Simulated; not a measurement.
rock salt PbSe; conventional cell a = b = c = 6.1767 Å, α = β = γ = 90.00°.

Spin-orbit coupling is not included.

Q: Estimate the lattice thermal conductivity at 300 K from the linearised phonon Boltzmann equation (three-phonon plus isotope scattering), r2SCAN density-functional theory (plane waves, PAW) (third-order constants from a 54-atom supercell out to 6.5 Å, harmonic mesh 6×6×6, k mesh 6×6×6, scattering mesh 15×15×15).

A: κ = 1.1 W/(m K). The result is for a perfect infinite crystal and omits four-phonon processes.

Computed at 300 K against measurement: lattice thermal conductivity 1.1 computed, 2 measured W/(m K) (-44 %; Cormac Toher, Corey Oses, Jose J. Plata et al., Physical Review Materials (2017), arXiv:1611.05714).

The program is an electronic-structure code.
